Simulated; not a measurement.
# AlPH₂ (triplet): PBE, r2SCAN, PBE0, B3LYP, wB97M-V, B2PLYP over vertical spin and charge gaps, cc-pVTZ

Aim: run AlPH₂ (triplet) with these functionals over vertical spin and charge gaps, and hold them against the top wave-function level at the same points.

Computed with an electronic-structure code, Gaussian basis. Level: cc-pVTZ, all electrons in the functionals, frozen cores in the correlation of double hybrids and RPA.

The runs, in order: PBE, r2SCAN, PBE0, B3LYP, wB97M-V, B2PLYP, at charge 0, triplet; charge 0, singlet; charge 0, quintet; charge 1, doublet; charge 1, quartet.

16 further runs of the same task are left out: 10 for a known fault of the program, 6 set aside as unsound or not needed.

**1. The system**

The geometry is a PBE0/def2-TZVP stationary point (not a proven minimum).

4 atoms, charge 0, spin multiplicity 3.

Atoms are counted from 1 here; the program's logs count them from 0.

Bond lengths: Al1–P2 2.334 Å, Al1–H3 1.588 Å, Al1–H4 1.588 Å. Angles: P2–Al1–H3 119.7°, P2–Al1–H4 119.7°, H3–Al1–H4 120.5°.

No dispersion term is added; wB97M-V holds VV10 nonlocal correlation. B3LYP takes the VWN-RPA correlation.

The geometry shown and the zero of energy belong to the point charge 0, triplet. The yardstick, UCCSDT(Q), and other wave-function levels (R restricted, U unrestricted, valence and pair active spaces) come from earlier runs.

**2. PBE, charge 0, triplet**

Contents of in.yaml:

```yaml
crystal:
  periodic: [false, false, false]
  atoms:
    - {symbol: Al, position_ang: [0.000000, 0.000000, 1.179176]}
    - {symbol: P, position_ang: [0.000000, 0.000000, -1.155185]}
    - {symbol: H, position_ang: [0.000000, 1.378539, 1.966597]}
    - {symbol: H, position_ang: [0.000000, -1.378539, 1.966597]}
basis:
  gaussian: {orbitals: cc-pVTZ}
magnetization: {spin_polarized: true, initial_magnetization: 2}
hamiltonian: {xc: {name: PBE}}
output: {orbitals: {seedname: orbitals}}
```

On the command line:

```sh
dft run in.yaml --threads 2 --pin off --events-out ev --progress --plain --max-ram 24576MiB --backend cuda --devices 0, --max-vram 18GiB
```

What it wrote, cut to the lines that bear on the results:

```text
Functional definition: PBE
  name "PBE"
  cite "Perdew, Burke & Ernzerhof, Phys. Rev. Lett. 77, 3865 (1996) doi:10.1103/PhysRevLett.77.3865"
  parent pbe
[...]
658 factors; their error is unknown
[...]
mean field -15908.51321634 eV, -584.6270775228 hartree, gradient 3.7e-5 eV, S^2 2.005172; 1 other end points of the search recorded, 0 dependent functions left out
reference -15908.51325678 eV, -584.6270790092 hartree; 16, 14 occupied and 80, 82 virtual orbitals, 658 factors
Total energy: -15908.51325678 eV, -584.6270790092 hartree
```

Run time: 13 s. Hardware: 1 × H100 (card shared with other runs) with 2 threads of AMD EPYC 7R13, shared host; peak host memory 0.76 GiB.

From the report: ⟨S²⟩ of the determinant 2.005 (pure triplet: 2.00).

**3. PBE, charge 0, singlet**

Edit in.yaml of step 2 so:

```diff
@@ -9,3 +9,3 @@
   gaussian: {orbitals: cc-pVTZ}
-magnetization: {spin_polarized: true, initial_magnetization: 2}
+magnetization: {spin_polarized: true, initial_magnetization: 0}
 hamiltonian: {xc: {name: PBE}}
```

On the command line:

```sh
dft run in.yaml --threads 1 --pin off --events-out ev --progress --plain --max-ram 4096MiB --backend cpu
```

What it wrote, cut to the lines that bear on the results:

```text
Functional definition: PBE
  name "PBE"
  cite "Perdew, Burke & Ernzerhof, Phys. Rev. Lett. 77, 3865 (1996) doi:10.1103/PhysRevLett.77.3865"
  parent pbe
[...]
658 factors; their error is unknown
[...]
mean field -15908.25914293 eV, -584.6177404972 hartree, gradient 5.6e-6 eV, S^2 0.964592; 16 other end points of the search recorded, 0 dependent functions left out
reference -15908.25918205 eV, -584.6177419351 hartree; 15, 15 occupied and 81, 81 virtual orbitals, 658 factors
Total energy: -15908.25918205 eV, -584.6177419351 hartree
```

Run time: 19 s. Hardware: 1 thread of AMD EPYC 7R13, shared host.

From the report: ⟨S²⟩ of the determinant 0.965 (pure singlet: 0.00). The determinant is far from a pure spin state, so its energy mixes those of several spin states (harmless only where they are near-degenerate, as at dissociation).

From charge 0, triplet: +0.254 eV.

**4. PBE, charge 0, quintet**

Edit in.yaml of step 3 so:

```diff
@@ -9,3 +9,3 @@
   gaussian: {orbitals: cc-pVTZ}
-magnetization: {spin_polarized: true, initial_magnetization: 0}
+magnetization: {spin_polarized: true, initial_magnetization: 4}
 hamiltonian: {xc: {name: PBE}}
```

On the command line:

```sh
dft run in.yaml --threads 2 --pin off --events-out ev --progress --plain --max-ram 24576MiB --backend cuda --devices 0, --max-vram 18GiB
```

What it wrote, cut to the lines that bear on the results:

```text
Functional definition: PBE
  name "PBE"
  cite "Perdew, Burke & Ernzerhof, Phys. Rev. Lett. 77, 3865 (1996) doi:10.1103/PhysRevLett.77.3865"
  parent pbe
[...]
658 factors; their error is unknown
[...]
mean field -15904.78184062 eV, -584.4899519944 hartree, gradient 3.2e-5 eV, S^2 6.003102; 10 other end points of the search recorded, 0 dependent functions left out
reference -15904.78188365 eV, -584.4899535759 hartree; 17, 13 occupied and 79, 83 virtual orbitals, 658 factors
Total energy: -15904.78188365 eV, -584.4899535759 hartree
```

It took 18 s on 1 × H100 (card shared with other runs) with 2 threads of AMD EPYC 7R13, shared host; peak host memory 0.77 GiB.

From the report: ⟨S²⟩ of the determinant 6.003 (pure quintet: 6.00).

From charge 0, triplet: +3.731 eV.

**5. PBE, charge 1, doublet**

Edit in.yaml of step 4 so:

```diff
@@ -9,3 +9,4 @@
   gaussian: {orbitals: cc-pVTZ}
-magnetization: {spin_polarized: true, initial_magnetization: 4}
+total_charge: 1
+magnetization: {spin_polarized: true, initial_magnetization: 1}
 hamiltonian: {xc: {name: PBE}}
```

The command is unchanged.

What it wrote, cut to the lines that bear on the results:

```text
Functional definition: PBE
  name "PBE"
  cite "Perdew, Burke & Ernzerhof, Phys. Rev. Lett. 77, 3865 (1996) doi:10.1103/PhysRevLett.77.3865"
  parent pbe
[...]
658 factors; their error is unknown
[...]
mean field -15899.29635515 eV, -584.2883641215 hartree, gradient 1.2e-5 eV, S^2 1.095622; 18 other end points of the search recorded, 0 dependent functions left out
reference -15899.29639383 eV, -584.2883655430 hartree; 15, 14 occupied and 81, 82 virtual orbitals, 658 factors
Total energy: -15899.29639383 eV, -584.2883655430 hartree
```

Run time: 23 s. Hardware: 1 × H100 (card shared with other runs) with 2 threads of AMD EPYC 7R13, shared host; peak host memory 0.77 GiB.

From the report: ⟨S²⟩ of the determinant 1.096 (pure doublet: 0.75).

From charge 0, triplet: +9.217 eV.

**6. PBE, charge 1, quartet**

Edit in.yaml of step 5 so:

```diff
@@ -10,3 +10,3 @@
 total_charge: 1
-magnetization: {spin_polarized: true, initial_magnetization: 1}
+magnetization: {spin_polarized: true, initial_magnetization: 3}
 hamiltonian: {xc: {name: PBE}}
```

Launched as before.

What it wrote, cut to the lines that bear on the results:

```text
Functional definition: PBE
  name "PBE"
  cite "Perdew, Burke & Ernzerhof, Phys. Rev. Lett. 77, 3865 (1996) doi:10.1103/PhysRevLett.77.3865"
  parent pbe
[...]
658 factors; their error is unknown
[...]
mean field -15899.24563450 eV, -584.2865001722 hartree, gradient 9.0e-6 eV, S^2 3.752452; 4 other end points of the search recorded, 0 dependent functions left out
reference -15899.24567451 eV, -584.2865016423 hartree; 16, 13 occupied and 80, 83 virtual orbitals, 658 factors
Total energy: -15899.24567451 eV, -584.2865016423 hartree
```

Wall time 11 s (1 × H100 (card shared with other runs) with 2 threads of AMD EPYC 7R13, shared host); peak host memory 0.76 GiB.

From the report: ⟨S²⟩ of the determinant 3.752 (pure quartet: 3.75).

From charge 0, triplet: +9.268 eV.

**7. r2SCAN, charge 0, triplet**

Edit in.yaml of step 6 so:

```diff
@@ -9,5 +9,4 @@
   gaussian: {orbitals: cc-pVTZ}
-total_charge: 1
-magnetization: {spin_polarized: true, initial_magnetization: 3}
-hamiltonian: {xc: {name: PBE}}
-output: {orbitals: {seedname: orbitals}}
+magnetization: {spin_polarized: true, initial_magnetization: 2}
+hamiltonian: {xc: {name: r2SCAN}}
+output: {forces: true}
```

Same command.

What it wrote:

```text
Functional definition: r2SCAN
  name "r2SCAN"
  cite "Furness, Kaplan, Ning, Perdew & Sun, J. Phys. Chem. Lett. 11, 8208 (2020) doi:10.1021/acs.jpclett.0c02405"
  cite "Furness, Kaplan, Ning, Perdew & Sun, J. Phys. Chem. Lett. 11, 9248 (2020) doi:10.1021/acs.jpclett.0c03077"
  parent r2scan
  parameter k0 = 0.174
  parameter k1 = 0.065
  parameter a1 = 4.9479
  exchange = r2scan_x(k0 = k0, k1 = k1, a1 = a1)
  correlation = r2scan_c
658 factors; their error is unknown
mean field evaluation 1: about -15914.5677 eV, gradient 9.3e0 eV
mean field evaluation 2: about -15915.1505 eV, gradient 3.9e0 eV
mean field evaluation 4: about -15915.2885 eV, gradient 6.6e-1 eV
mean field evaluation 8: about -15915.2770 eV, gradient 1.6e-2 eV
mean field evaluation 16: about -15915.0833 eV, gradient 1.6e0 eV
mean field -15915.27704783 eV, -584.8756437455 hartree, gradient 3.8e-5 eV, S^2 2.009790; 1 other end points of the search recorded, 0 dependent functions left out
the calculation of the forces begins
reference -15915.27706248 eV, -584.8756442840 hartree; 16, 14 occupied and 80, 82 virtual orbitals, 658 factors
Total energy: -15915.27706248 eV, -584.8756442840 hartree
Atom 0 at     0.000000     0.000000     1.179176 Å, force     0.000000    -0.000000     0.011508 eV/Å
Atom 1 at     0.000000     0.000000    -1.155185 Å, force     0.000000    -0.000000    -0.043344 eV/Å
Atom 2 at     0.000000     1.378539     1.966597 Å, force    -0.000000     0.012319     0.015918 eV/Å
Atom 3 at     0.000000    -1.378539     1.966597 Å, force    -0.000000    -0.012319     0.015918 eV/Å
Dipole moment:     0.000000     0.000000     0.105921 e Å
```

Wall time 29 s (1 × H100 (card shared with other runs) with 2 threads of AMD EPYC 7R13, shared host); peak host memory 0.79 GiB.

From the report: ⟨S²⟩ of the determinant 2.010 (pure triplet: 2.00).

**8. r2SCAN, charge 0, singlet**

Edit in.yaml of step 7 so:

```diff
@@ -9,4 +9,3 @@
   gaussian: {orbitals: cc-pVTZ}
-magnetization: {spin_polarized: true, initial_magnetization: 2}
+magnetization: {spin_polarized: true, initial_magnetization: 0}
 hamiltonian: {xc: {name: r2SCAN}}
-output: {forces: true}
```

On the command line:

```sh
dft run in.yaml --threads 1 --pin off --events-out ev --progress --plain --max-ram 4096MiB --backend cpu
```

What it wrote, cut to the lines that bear on the results:

```text
Functional definition: r2SCAN
  name "r2SCAN"
  cite "Furness, Kaplan, Ning, Perdew & Sun, J. Phys. Chem. Lett. 11, 8208 (2020) doi:10.1021/acs.jpclett.0c02405"
  cite "Furness, Kaplan, Ning, Perdew & Sun, J. Phys. Chem. Lett. 11, 9248 (2020) doi:10.1021/acs.jpclett.0c03077"
  parent r2scan
[...]
658 factors; their error is unknown
[...]
mean field -15915.06269129 eV, -584.8677662879 hartree, gradient 1.0e-5 eV, S^2 0.992895; 15 other end points of the search recorded, 0 dependent functions left out
reference -15915.06270577 eV, -584.8677668202 hartree; 15, 15 occupied and 81, 81 virtual orbitals, 658 factors
Total energy: -15915.06270577 eV, -584.8677668202 hartree
```

Run time: 37 s. Hardware: 1 thread of AMD EPYC 7R13, shared host; peak memory 0.25 GiB.

From the report: ⟨S²⟩ of the determinant 0.993 (pure singlet: 0.00). The determinant is far from a pure spin state, so its energy mixes those of several spin states (harmless only where they are near-degenerate, as at dissociation).

From charge 0, triplet: +0.214 eV.

**9. r2SCAN, charge 0, quintet**

Edit in.yaml of step 8 so:

```diff
@@ -9,3 +9,3 @@
   gaussian: {orbitals: cc-pVTZ}
-magnetization: {spin_polarized: true, initial_magnetization: 0}
+magnetization: {spin_polarized: true, initial_magnetization: 4}
 hamiltonian: {xc: {name: r2SCAN}}
```

On the command line:

```sh
dft run in.yaml --threads 2 --pin off --events-out ev --progress --plain --max-ram 24576MiB --backend cuda --devices 0, --max-vram 18GiB
```

What it wrote, cut to the lines that bear on the results:

```text
Functional definition: r2SCAN
  name "r2SCAN"
  cite "Furness, Kaplan, Ning, Perdew & Sun, J. Phys. Chem. Lett. 11, 8208 (2020) doi:10.1021/acs.jpclett.0c02405"
  cite "Furness, Kaplan, Ning, Perdew & Sun, J. Phys. Chem. Lett. 11, 9248 (2020) doi:10.1021/acs.jpclett.0c03077"
  parent r2scan
[...]
658 factors; their error is unknown
[...]
mean field -15911.51593418 eV, -584.7374253681 hartree, gradient 3.9e-5 eV, S^2 6.007109; 7 other end points of the search recorded, 0 dependent functions left out
reference -15911.51595017 eV, -584.7374259559 hartree; 17, 13 occupied and 79, 83 virtual orbitals, 658 factors
Total energy: -15911.51595017 eV, -584.7374259559 hartree
```

Wall time 14 s (1 × H100 (card shared with other runs) with 2 threads of AMD EPYC 7R13, shared host); peak host memory 0.78 GiB.

From the report: ⟨S²⟩ of the determinant 6.007 (pure quintet: 6.00).

From charge 0, triplet: +3.761 eV.

**10. r2SCAN, charge 1, doublet**

Edit in.yaml of step 9 so:

```diff
@@ -9,3 +9,5 @@
   gaussian: {orbitals: cc-pVTZ}
-magnetization: {spin_polarized: true, initial_magnetization: 4}
+total_charge: 1
+magnetization: {spin_polarized: true, initial_magnetization: 1}
 hamiltonian: {xc: {name: r2SCAN}}
+output: {forces: true}
```

Same command.

What it wrote:

```text
Functional definition: r2SCAN
  name "r2SCAN"
  cite "Furness, Kaplan, Ning, Perdew & Sun, J. Phys. Chem. Lett. 11, 8208 (2020) doi:10.1021/acs.jpclett.0c02405"
  cite "Furness, Kaplan, Ning, Perdew & Sun, J. Phys. Chem. Lett. 11, 9248 (2020) doi:10.1021/acs.jpclett.0c03077"
  parent r2scan
  parameter k0 = 0.174
  parameter k1 = 0.065
  parameter a1 = 4.9479
  exchange = r2scan_x(k0 = k0, k1 = k1, a1 = a1)
  correlation = r2scan_c
658 factors; their error is unknown
mean field evaluation 1: about -15904.5344 eV, gradient 1.1e1 eV
mean field evaluation 2: about -15886.6317 eV, gradient 3.3e1 eV
mean field evaluation 4: about -15905.7180 eV, gradient 1.9e0 eV
mean field evaluation 8: about -15905.7800 eV, gradient 2.8e-1 eV
mean field evaluation 16: about -15905.9088 eV, gradient 5.0e-2 eV
mean field evaluation 32: about -15905.7720 eV, gradient 1.7e-3 eV
mean field evaluation 64: about -15905.7720 eV, gradient 1.0e-5 eV
mean field evaluation 96: about -15905.6190 eV, gradient 1.7e-1 eV
mean field evaluation 128: about -15905.1212 eV, gradient 3.2e-1 eV
mean field evaluation 160: about -15905.8788 eV, gradient 5.6e-1 eV
mean field -15905.90883113 eV, -584.5313681320 hartree, gradient 5.3e-6 eV, S^2 1.360902; 15 other end points of the search recorded, 0 dependent functions left out
the calculation of the forces begins
reference -15905.90884602 eV, -584.5313686792 hartree; 15, 14 occupied and 81, 82 virtual orbitals, 658 factors
WARN: the results are in doubt because the forces break the atoms' symmetry
Total energy: -15905.90884602 eV, -584.5313686792 hartree
Atom 0 at     0.000000     0.000000     1.179176 Å, force    -0.000000     0.155178     1.221157 eV/Å
Atom 1 at     0.000000     0.000000    -1.155185 Å, force     0.000000    -0.026989    -0.530385 eV/Å
Atom 2 at     0.000000     1.378539     1.966597 Å, force    -0.000000     0.128138    -0.359146 eV/Å
Atom 3 at     0.000000    -1.378539     1.966597 Å, force     0.000000    -0.256328    -0.331626 eV/Å
Dipole moment:     0.000000    -0.024223    -0.027382 e Å
In doubt: the forces break the atoms' symmetry
```

Wall time 24 s (1 × H100 (card shared with other runs) with 2 threads of AMD EPYC 7R13, shared host); peak host memory 0.78 GiB.

From the report: ⟨S²⟩ of the determinant 1.361 (pure doublet: 0.75). The determinant is far from a pure spin state, so its energy mixes those of several spin states (harmless only where they are near-degenerate, as at dissociation). The program marks this result as in doubt; its last lines say why.

From charge 0, triplet: +9.368 eV.

**11. r2SCAN, charge 1, quartet**

Edit in.yaml of step 10 so:

```diff
@@ -10,4 +10,3 @@
 total_charge: 1
-magnetization: {spin_polarized: true, initial_magnetization: 1}
+magnetization: {spin_polarized: true, initial_magnetization: 3}
 hamiltonian: {xc: {name: r2SCAN}}
-output: {forces: true}
```

The command is unchanged.

What it wrote, cut to the lines that bear on the results:

```text
Functional definition: r2SCAN
  name "r2SCAN"
  cite "Furness, Kaplan, Ning, Perdew & Sun, J. Phys. Chem. Lett. 11, 8208 (2020) doi:10.1021/acs.jpclett.0c02405"
  cite "Furness, Kaplan, Ning, Perdew & Sun, J. Phys. Chem. Lett. 11, 9248 (2020) doi:10.1021/acs.jpclett.0c03077"
  parent r2scan
[...]
658 factors; their error is unknown
[...]
mean field -15905.95942780 eV, -584.5332275251 hartree, gradient 6.3e-5 eV, S^2 3.755366; 4 other end points of the search recorded, 0 dependent functions left out
reference -15905.95944310 eV, -584.5332280872 hartree; 16, 13 occupied and 80, 83 virtual orbitals, 658 factors
Total energy: -15905.95944310 eV, -584.5332280872 hartree
```

It took 15 s on 1 × H100 (card shared with other runs) with 2 threads of AMD EPYC 7R13, shared host; peak host memory 0.78 GiB.

From the report: ⟨S²⟩ of the determinant 3.755 (pure quartet: 3.75).

From charge 0, triplet: +9.318 eV.

**12. PBE0, charge 0, triplet**

Edit in.yaml of step 11 so:

```diff
@@ -9,4 +9,4 @@
   gaussian: {orbitals: cc-pVTZ}
-total_charge: 1
-magnetization: {spin_polarized: true, initial_magnetization: 3}
-hamiltonian: {xc: {name: r2SCAN}}
+magnetization: {spin_polarized: true, initial_magnetization: 2}
+hamiltonian: {xc: {name: PBE0}}
+output: {forces: true, orbitals: {seedname: orbitals}}
```

Launched as before.

What it wrote, cut to the lines that bear on the results:

```text
Functional definition: PBE0
  name "PBE0"
  cite "Adamo & Barone, J. Chem. Phys. 110, 6158 (1999) doi:10.1063/1.478522"
  cite "Perdew, Burke & Ernzerhof, Phys. Rev. Lett. 77, 3865 (1996) doi:10.1103/PhysRevLett.77.3865"
  parent pbe
[...]
689 factors; their error is unknown
[...]
mean field -15910.09372144 eV, -584.6851600141 hartree, gradient 3.2e-5 eV, S^2 2.006821; 1 other end points of the search recorded, 0 dependent functions left out
[...]
Total energy: -15910.09375191 eV, -584.6851611339 hartree
Atom 0 at     0.000000     0.000000     1.179176 Å, force    -0.000000    -0.000000     0.012836 eV/Å
Atom 1 at     0.000000     0.000000    -1.155185 Å, force     0.000000    -0.000000    -0.051205 eV/Å
Atom 2 at     0.000000     1.378539     1.966597 Å, force     0.000000     0.033234     0.019185 eV/Å
Atom 3 at     0.000000    -1.378539     1.966597 Å, force     0.000000    -0.033234     0.019185 eV/Å
Dipole moment:     0.000000    -0.000000     0.101208 e Å
```

Wall time 16 s (1 × H100 (card shared with other runs) with 2 threads of AMD EPYC 7R13, shared host); peak host memory 0.79 GiB.

From the report: ⟨S²⟩ of the determinant 2.007 (pure triplet: 2.00).

**13. PBE0, charge 0, singlet**

Edit in.yaml of step 12 so:

```diff
@@ -9,4 +9,4 @@
   gaussian: {orbitals: cc-pVTZ}
-magnetization: {spin_polarized: true, initial_magnetization: 2}
+magnetization: {spin_polarized: true, initial_magnetization: 0}
 hamiltonian: {xc: {name: PBE0}}
-output: {forces: true, orbitals: {seedname: orbitals}}
+output: {orbitals: {seedname: orbitals}}
```

On the command line:

```sh
dft run in.yaml --threads 1 --pin off --events-out ev --progress --plain --max-ram 4096MiB --backend cpu
```

What it wrote, cut to the lines that bear on the results:

```text
Functional definition: PBE0
  name "PBE0"
  cite "Adamo & Barone, J. Chem. Phys. 110, 6158 (1999) doi:10.1063/1.478522"
  cite "Perdew, Burke & Ernzerhof, Phys. Rev. Lett. 77, 3865 (1996) doi:10.1103/PhysRevLett.77.3865"
  parent pbe
[...]
689 factors; their error is unknown
[...]
mean field -15909.81349351 eV, -584.6748618275 hartree, gradient 6.0e-6 eV, S^2 0.983811; 8 other end points of the search recorded, 0 dependent functions left out
reference -15909.81352309 eV, -584.6748629148 hartree; 15, 15 occupied and 81, 81 virtual orbitals, 689 factors
Total energy: -15909.81352309 eV, -584.6748629148 hartree
```

Wall time 13 s (1 thread of AMD EPYC 7R13, shared host); peak memory 0.27 GiB.

From the report: ⟨S²⟩ of the determinant 0.984 (pure singlet: 0.00). The determinant is far from a pure spin state, so its energy mixes those of several spin states (harmless only where they are near-degenerate, as at dissociation).

From charge 0, triplet: +0.280 eV.

**14. PBE0, charge 0, quintet**

Edit in.yaml of step 13 so:

```diff
@@ -9,3 +9,3 @@
   gaussian: {orbitals: cc-pVTZ}
-magnetization: {spin_polarized: true, initial_magnetization: 0}
+magnetization: {spin_polarized: true, initial_magnetization: 4}
 hamiltonian: {xc: {name: PBE0}}
```

On the command line:

```sh
dft run in.yaml --threads 2 --pin off --events-out ev --progress --plain --max-ram 24576MiB --backend cuda --devices 0, --max-vram 18GiB
```

What it wrote, cut to the lines that bear on the results:

```text
Functional definition: PBE0
  name "PBE0"
  cite "Adamo & Barone, J. Chem. Phys. 110, 6158 (1999) doi:10.1063/1.478522"
  cite "Perdew, Burke & Ernzerhof, Phys. Rev. Lett. 77, 3865 (1996) doi:10.1103/PhysRevLett.77.3865"
  parent pbe
[...]
689 factors; their error is unknown
[...]
mean field -15906.20425590 eV, -584.5422247920 hartree, gradient 4.4e-5 eV, S^2 6.003657; 1 other end points of the search recorded, 0 dependent functions left out
reference -15906.20428824 eV, -584.5422259805 hartree; 17, 13 occupied and 79, 83 virtual orbitals, 689 factors
Total energy: -15906.20428824 eV, -584.5422259805 hartree
```

It took 14 s on 1 × H100 (card shared with other runs) with 2 threads of AMD EPYC 7R13, shared host; peak host memory 0.77 GiB.

From the report: ⟨S²⟩ of the determinant 6.004 (pure quintet: 6.00).

From charge 0, triplet: +3.889 eV.

[end of part 1 of 3]
